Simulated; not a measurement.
A LiC6 cell: a random packing after short dynamics, relaxed.

```xyz
21
Lattice="6.4924 0.4414 -0.0097 0.4561 5.5145 -0.0363 -0.0006 -0.0641 5.9017" Properties=species:S:1:pos:R:3 pbc="T T T"
Li    4.1311    3.7566    1.4609
Li    1.9540    5.2413    1.5063
Li    2.9322    5.1479    5.1127
C     0.2641    1.3684    2.6683
C     1.4719    4.5691    3.5876
C     1.2498    2.4729    2.4957
C     5.4835    4.1618    5.1291
C     4.3703    0.7822    2.3194
C     5.5888    3.0781    5.7579
C     5.2796    1.9926    0.5337
C     0.6238    0.2326    3.4047
C     1.8345    3.2175    3.6336
C     1.6871    2.8837    1.2659
C     5.5480    1.6211    1.8926
C     3.4489    1.5900    4.7119
C     5.1239    5.4377    4.8214
C     4.1962    1.0379    0.0194
C     4.1176    0.7013    3.7892
C     2.5402    2.6570    4.7601
C     2.1009    3.3029    0.1303
C     3.5453    0.4347    1.2631
```

Theory: DFT PBE, scalar-relativistic, plane waves, PAW.

Settings: cutoff 420 eV, Γ-centred mesh 5×6×6 on the computed 21-atom cell, Gaussian smearing of 0.10 eV; no spin polarisation.

Task: Describe its local order.

Result: Counting as bonded all pairs within 1.2 times the summed covalent radii:

| atom → neighbour | mean count | mean length (Å) | spread (Å) |
| --- | --- | --- | --- |
| C → C | 2.67 | 1.43 | 0.08 |
| C → Li | 0.89 | 2.28 | 0.08 |
| Li → C | 5.33 | 2.28 | 0.08 |
| Li → Li | 2.00 | 2.69 | 0.18 |

Angles between all pairs of such bonds at an atom (mean ± spread): 108 ± 29° at C, 93 ± 39° at Li.

Task: Does it have a gap?

Result: It has no gap on the mesh. Levels at Γ next to the Fermi level (eV from it): -3.01, -2.70, -2.30, -1.64, -1.10, -0.55, 0.10, 1.45, 1.55, 2.11, 2.48, 2.66. It lies 0.61 eV/atom above the elements' standard states (static lattices, no corrections for gases).

The final mesh leaves forces up to 0.35 eV/Å and stresses up to 0.4 GPa: the relaxation ran on a coarser mesh, so the cell's shape, its bonds and its energy belong partly to that mesh.

Cost: 2 runs of about 2.2 core-minutes in all (earlier runs that led there not counted), on AMD EPYC 9R45 (Zen 5) (shared hosts).